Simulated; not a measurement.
# C₃H₄ClN: single points with varied inputs

Aim: run C₃H₄ClN under a spread of inputs, and see what each costs and gives.

The runs use an electronic-structure code, Gaussian basis; the settings change from run to run.

**1. The geometry**

An earlier PBE0-D4 in a triple-zeta def2 set relaxation fixed the geometry.

SMILES `ClCC1=CN1`, 9 atoms, charge 0, spin multiplicity 1.

Atoms are counted from 1 here; the program's logs count them from 0.

Bond lengths: Cl1–C2 1.796 Å, C2–C3 1.450 Å, C2–H6 1.091 Å, C2–H7 1.088 Å, C3–C4 1.272 Å, C3–N5 1.495 Å, C4–N5 1.502 Å, C4–H8 1.074 Å, N5–H9 1.024 Å. Angles: Cl1–C2–C3 110.7°, Cl1–C2–H6 106.3°, Cl1–C2–H7 107.5°, C3–C2–H6 110.5°, C3–C2–H7 111.5°, H6–C2–H7 110.2°, C2–C3–C4 157.7°, C2–C3–N5 136.7°, C4–C3–N5 65.1°, C3–C4–N5 64.6°, C3–C4–H8 156.5°, N5–C4–H8 138.0°, C3–N5–C4 50.2°, C3–N5–H9 107.5°, C4–N5–H9 107.8°.

**2. B3LYP5/def2-SVPD**

Options: coordinates scaled by 0.96, high accuracy.

The input, in.yaml:

```yaml
crystal:
  periodic: [false, false, false]
  atoms:
    - {symbol: Cl, position_ang: [-0.842918, 2.012577, -0.798378]}
    - {symbol: C, position_ang: [0.381237, 0.798800, -0.834746]}
    - {symbol: C, position_ang: [0.071778, -0.237600, 0.041065]}
    - {symbol: C, position_ang: [-0.162301, -1.380873, 0.401029]}
    - {symbol: N, position_ang: [0.034939, -0.426632, 1.463752]}
    - {symbol: H, position_ang: [1.270442, 1.270280, -0.545016]}
    - {symbol: H, position_ang: [0.456747, 0.458818, -1.819793]}
    - {symbol: H, position_ang: [-0.273425, -2.400912, 0.298557]}
    - {symbol: H, position_ang: [-0.851540, -0.138908, 1.777115]}
basis:
  gaussian: {orbitals: def2-SVPD}
hamiltonian: {xc: {name: B3LYP5}}
accuracy: high
```

Started as:

```console
$ dft run in.yaml --threads 2 --pin off --events-out ev --progress --plain --max-ram 4352MiB
```

Log:

```text
Functional definition: B3LYP5
  name "B3LYP5"
  cite "Stephens, Devlin, Chabalowski & Frisch, J. Phys. Chem. 98, 11623 (1994) doi:10.1021/j100096a001"
  cite "Becke, Phys. Rev. A 38, 3098 (1988) doi:10.1103/PhysRevA.38.3098"
  cite "Lee, Yang & Parr, Phys. Rev. B 37, 785 (1988) doi:10.1103/PhysRevB.37.785"
  cite "Vosko, Wilk & Nusair, Can. J. Phys. 58, 1200 (1980) doi:10.1139/p80-159"
  parameter a0 = 0.2
  parameter ax = 0.72
  parameter ac = 0.81
  exchange = (1 - a0 - ax)*slater_x + ax*b88_x + a0*exact_x
  correlation = (1 - ac)*vwn5_c + ac*lyp_c
2779 factors; integrals over basis functions are off by at most 3.9e-9 eV
mean field evaluation 1: about -17166.8484 eV, gradient 5.1e1 eV
mean field evaluation 2: about -17161.8814 eV, gradient 6.9e1 eV
mean field evaluation 4: about -17173.0957 eV, gradient 4.0e0 eV
mean field evaluation 8: about -17173.3308 eV, gradient 2.4e-1 eV
mean field evaluation 16: about -17173.3309 eV, gradient 3.7e-5 eV
mean field -17173.33094900 eV, -631.1082718738 hartree, gradient 3.6e-8 eV, S^2 0.000000; 0 other end points of the search recorded, 0 dependent functions left out
reference -17173.33098916 eV, -631.1082733498 hartree; 23, 23 occupied and 116, 116 virtual orbitals, 2779 factors
Total energy: -17173.33098916 eV, -631.1082733498 hartree
```

Wall time 21 s (2 threads of Intel Xeon Platinum 8488C, shared host); peak memory 0.61 GiB.

**3. PBE-QIDH/6-31G**

Set apart from the defaults: finite nuclei, a point charge of 1.00 e beside it.

The input, in.yaml:

```yaml
crystal:
  periodic: [false, false, false]
  atoms:
    - {symbol: Cl, position_ang: [-0.878040, 2.096435, -0.831644]}
    - {symbol: C, position_ang: [0.397122, 0.832083, -0.869527]}
    - {symbol: C, position_ang: [0.074769, -0.247500, 0.042776]}
    - {symbol: C, position_ang: [-0.169064, -1.438409, 0.417739]}
    - {symbol: N, position_ang: [0.036395, -0.444408, 1.524742]}
    - {symbol: H, position_ang: [1.323377, 1.323208, -0.567725]}
    - {symbol: H, position_ang: [0.475779, 0.477935, -1.895618]}
    - {symbol: H, position_ang: [-0.284818, -2.500950, 0.310997]}
    - {symbol: H, position_ang: [-0.887021, -0.144696, 1.851161]}
basis:
  gaussian: {orbitals: 6-31G, nuclear_model: gaussian, point_charges: [{charge: 1.00, position_ang: [5.620, 0.663, -0.295]}]}
hamiltonian: {xc: {name: PBE-QIDH}}
output: {forces: true}
```

Same command.

Log (excerpt; [...] marks lines left out):

```text
Functional definition: PBE-QIDH
  name "PBE-QIDH"
  cite "Brémond, Sancho-García, Pérez-Jiménez & Adamo, J. Chem. Phys. 141, 031101 (2014) doi:10.1063/1.4890314"
  cite "Perdew, Burke & Ernzerhof, Phys. Rev. Lett. 77, 3865 (1996) doi:10.1103/PhysRevLett.77.3865"
[...]
781 factors; integrals over basis functions are off by at most 2.2e-4 eV
[...]
mean field -17160.14950161 eV, -630.6238626170 hartree, gradient 4.2e-6 eV, S^2 0.000000; 0 other end points of the search recorded, 0 dependent functions left out
9 core orbitals not correlated: weight in the atoms' cores, before any rotation towards them, 1.000 or more for the frozen orbitals, at most 0.000 for the correlated occupied ones
reference -17160.14950918 eV, -630.6238628952 hartree; 14, 14 occupied and 34, 34 virtual orbitals, 781 factors
second order -13.23605609 eV of doubles, -0.00000000 eV of singles
[...]
Total energy: -17164.56152787 eV, -630.7860015917 hartree
Atom 0 at    -0.878040     2.096435    -0.831644 Å, force    -1.004712     1.137684    -0.029809 eV/Å
Atom 1 at     0.397122     0.832083    -0.869527 Å, force     0.895128    -0.980695    -0.158514 eV/Å
Atom 2 at     0.074769    -0.247500     0.042776 Å, force     0.453430     1.145828    -1.332982 eV/Å
Atom 3 at    -0.169064    -1.438409     0.417739 Å, force    -0.235864    -2.189300    -0.514351 eV/Å
Atom 4 at     0.036395    -0.444408     1.524742 Å, force    -0.057920     0.606926     1.540555 eV/Å
Atom 5 at     1.323377     1.323208    -0.567725 Å, force    -0.067546    -0.036607    -0.015067 eV/Å
Atom 6 at     0.475779     0.477935    -1.895618 Å, force     0.012443     0.007161     0.051548 eV/Å
Atom 7 at    -0.284818    -2.500950     0.310997 Å, force    -0.020127     0.214690    -0.024099 eV/Å
Atom 8 at    -0.887021    -0.144696     1.851161 Å, force     0.019884     0.100595     0.429900 eV/Å
Dipole moment:    -0.154609    -0.383042    -0.358169 e Å
```

Run time: 5.5 s. Hardware: 2 threads of Intel Xeon Platinum 8488C, shared host.

Largest force 2.261 eV/Å, dipole 2.63 D.

**4. LC-wPBE/def2-mTZVP**

This run has multiplicity 3.

in.yaml, as its differences from that of step 3:

```diff
@@ -13,4 +13,5 @@
 basis:
-  gaussian: {orbitals: 6-31G, nuclear_model: gaussian, point_charges: [{charge: 1.00, position_ang: [5.620, 0.663, -0.295]}]}
-hamiltonian: {xc: {name: PBE-QIDH}}
+  gaussian: {orbitals: def2-mTZVP}
+magnetization: {spin_polarized: true, initial_magnetization: 2}
+hamiltonian: {xc: {name: LC-wPBE}}
 output: {forces: true}
```

Same command.

Log (excerpt; [...] marks lines left out):

```text
Functional definition: LC-wPBE
  name "LC-wPBE"
  cite "Vydrov & Scuseria, J. Chem. Phys. 125, 234109 (2006) doi:10.1063/1.2409292"
  cite "Heyd & Scuseria, J. Chem. Phys. 120, 7274 (2004) doi:10.1063/1.1668634"
  cite "Ernzerhof & Perdew, J. Chem. Phys. 109, 3313 (1998) doi:10.1063/1.476928"
  cite "Perdew, Burke & Ernzerhof, Phys. Rev. Lett. 77, 3865 (1996) doi:10.1103/PhysRevLett.77.3865"
  parent pbe
[...]
1095 factors; their error is unknown
335 factors; integrals over basis functions are off by at most 1.5e-5 eV
[...]
mean field -17177.16277691 eV, -631.2490889522 hartree, gradient 2.6e-5 eV, S^2 2.009170; 0 other end points of the search recorded, 0 dependent functions left out
[...]
reference -17177.16277691 eV, -631.2490889525 hartree; 24, 22 occupied and 86, 88 virtual orbitals, 1095 factors
Total energy: -17177.16277691 eV, -631.2490889525 hartree
Atom 0 at    -0.878040     2.096435    -0.831644 Å, force    -0.639902     0.883064    -0.178962 eV/Å
Atom 1 at     0.397122     0.832083    -0.869527 Å, force     0.352285    -1.082662     0.797858 eV/Å
Atom 2 at     0.074769    -0.247500     0.042776 Å, force     2.749977     9.243346    -0.915120 eV/Å
Atom 3 at    -0.169064    -1.438409     0.417739 Å, force    -1.880797    -7.932092     4.822402 eV/Å
Atom 4 at     0.036395    -0.444408     1.524742 Å, force    -0.971889    -1.516749    -5.309966 eV/Å
Atom 5 at     1.323377     1.323208    -0.567725 Å, force    -0.098907     0.168096    -0.148469 eV/Å
Atom 6 at     0.475779     0.477935    -1.895618 Å, force     0.037689    -0.034030     0.105150 eV/Å
Atom 7 at    -0.284818    -2.500950     0.310997 Å, force     0.177306     0.124217     0.176907 eV/Å
Atom 8 at    -0.887021    -0.144696     1.851161 Å, force     0.274237     0.146809     0.650200 eV/Å
Dipole moment:     0.056388    -0.372264    -0.055380 e Å
```

Wall time 7 s (2 threads of Intel Xeon Platinum 8488C, shared host).

Largest force 9.687 eV/Å, dipole 1.83 D, ⟨S²⟩ 2.009.

**5. r2SCANh/def2-TZVP**

Options: D4 dispersion, the search for lower states set to off.

in.yaml, as its differences from that of step 4:

```diff
@@ -13,5 +13,5 @@
 basis:
-  gaussian: {orbitals: def2-mTZVP}
-magnetization: {spin_polarized: true, initial_magnetization: 2}
-hamiltonian: {xc: {name: LC-wPBE}}
+  gaussian: {orbitals: def2-TZVP}
+hamiltonian: {xc: {name: r2SCANh}, dispersion: d4}
+scf: {lower_state_search: off}
 output: {forces: true}
```

Launched as before.

Log (excerpt; [...] marks lines left out):

```text
Functional definition: r2SCANh
  name "r2SCANh"
  cite "Bursch, Neugebauer, Ehlert & Grimme, J. Chem. Phys. 156, 134105 (2022) doi:10.1063/5.0086040"
  cite "Furness, Kaplan, Ning, Perdew & Sun, J. Phys. Chem. Lett. 11, 8208 (2020) doi:10.1021/acs.jpclett.0c02405"
  cite "Furness, Kaplan, Ning, Perdew & Sun, J. Phys. Chem. Lett. 11, 9248 (2020) doi:10.1021/acs.jpclett.0c03077"
  parent r2scan
[...]
1127 factors; their error is unknown
[...]
mean field -17183.45225322 eV, -631.4802229435 hartree, gradient 5.9e-6 eV, S^2 0.000000; 0 other end points of the search recorded, 0 dependent functions left out
[...]
reference -17183.45226274 eV, -631.4802232936 hartree; 23, 23 occupied and 162, 162 virtual orbitals, 1127 factors
Total energy: -17183.50079366 eV, -631.4820067719 hartree
Atom 0 at    -0.878040     2.096435    -0.831644 Å, force    -0.138164     0.138582     0.012862 eV/Å
Atom 1 at     0.397122     0.832083    -0.869527 Å, force     0.184781    -0.177413    -0.000568 eV/Å
Atom 2 at     0.074769    -0.247500     0.042776 Å, force     0.000543    -0.010064    -0.179796 eV/Å
Atom 3 at    -0.169064    -1.438409     0.417739 Å, force    -0.036052    -0.104479    -0.149069 eV/Å
Atom 4 at     0.036395    -0.444408     1.524742 Å, force     0.042711     0.088567     0.269198 eV/Å
Atom 5 at     1.323377     1.323208    -0.567725 Å, force    -0.047101    -0.012501    -0.008529 eV/Å
Atom 6 at     0.475779     0.477935    -1.895618 Å, force    -0.008033     0.014933     0.049598 eV/Å
Atom 7 at    -0.284818    -2.500950     0.310997 Å, force     0.011972     0.064837     0.022455 eV/Å
Atom 8 at    -0.887021    -0.144696     1.851161 Å, force    -0.010658    -0.002462    -0.016151 eV/Å
Dipole moment:     0.020132    -0.306204    -0.319366 e Å
Checks for a lower state left out: stability, starts, cluster_reference, orbital_swaps, neighbouring_geometries, increment
```

Wall time 12 s (2 threads of Intel Xeon Platinum 8488C, shared host).

Largest force 0.287 eV/Å, dipole 2.13 D.

**6. wB97/cc-pVTZ-DK**

Set apart from the defaults: relativity set to scalar, the search for lower states set to off.

in.yaml, as its differences from that of step 5:

```diff
@@ -13,4 +13,4 @@
 basis:
-  gaussian: {orbitals: def2-TZVP}
-hamiltonian: {xc: {name: r2SCANh}, dispersion: d4}
+  gaussian: {orbitals: cc-pVTZ-DK}
+hamiltonian: {xc: {name: wB97}, pseudopotentials: {relativity: scalar}}
 scf: {lower_state_search: off}
```

Same command.

Log (excerpt; [...] marks lines left out):

```text
Functional definition: wB97
  name "wB97"
  cite "Chai & Head-Gordon, J. Chem. Phys. 128, 084106 (2008) doi:10.1063/1.2834918"
  cite "Becke, J. Chem. Phys. 107, 8554 (1997) doi:10.1063/1.475007"
[...]
  # The coefficients of nought are those of the uniform gas.
[...]
      + integral(e_c_pw_opposite_spin*poly(b97_u_opposite, 1, cos1, cos2, cos3, cos4))
[...]
1191 factors; their error is unknown
333 factors; integrals over basis functions are off by at most 3.3e-5 eV
[...]
mean field -17227.32615618 eV, -633.0925591387 hartree, gradient 5.5e-6 eV, S^2 0.000000; 0 other end points of the search recorded, 0 dependent functions left out
[...]
reference -17227.32614686 eV, -633.0925587962 hartree; 23, 23 occupied and 187, 187 virtual orbitals, 1191 factors
Total energy: -17227.32614686 eV, -633.0925587962 hartree
Relativity: scalar
Atom 0 at    -0.878040     2.096435    -0.831644 Å, force     0.131566    -0.153675     0.009276 eV/Å
Atom 1 at     0.397122     0.832083    -0.869527 Å, force     0.001363     0.528977    -0.302474 eV/Å
Atom 2 at     0.074769    -0.247500     0.042776 Å, force    -0.150919    -0.472117     0.386928 eV/Å
Atom 3 at    -0.169064    -1.438409     0.417739 Å, force     0.051389     0.117726    -0.042826 eV/Å
Atom 4 at     0.036395    -0.444408     1.524742 Å, force    -0.083007     0.043237    -0.037772 eV/Å
Atom 5 at     1.323377     1.323208    -0.567725 Å, force    -0.026369    -0.052103    -0.013734 eV/Å
Atom 6 at     0.475779     0.477935    -1.895618 Å, force     0.001787     0.012081     0.031682 eV/Å
Atom 7 at    -0.284818    -2.500950     0.310997 Å, force    -0.008708     0.005736     0.015242 eV/Å
Atom 8 at    -0.887021    -0.144696     1.851161 Å, force     0.082897    -0.029860    -0.046323 eV/Å
Dipole moment:     0.024705    -0.305464    -0.331736 e Å
Checks for a lower state left out: stability, starts, cluster_reference, orbital_swaps, neighbouring_geometries, increment
```

Run time: 12 s. Hardware: 2 threads of Intel Xeon Platinum 8488C, shared host.

Largest force 0.629 eV/Å, dipole 2.17 D.

(Continued in part 2 of 2.)
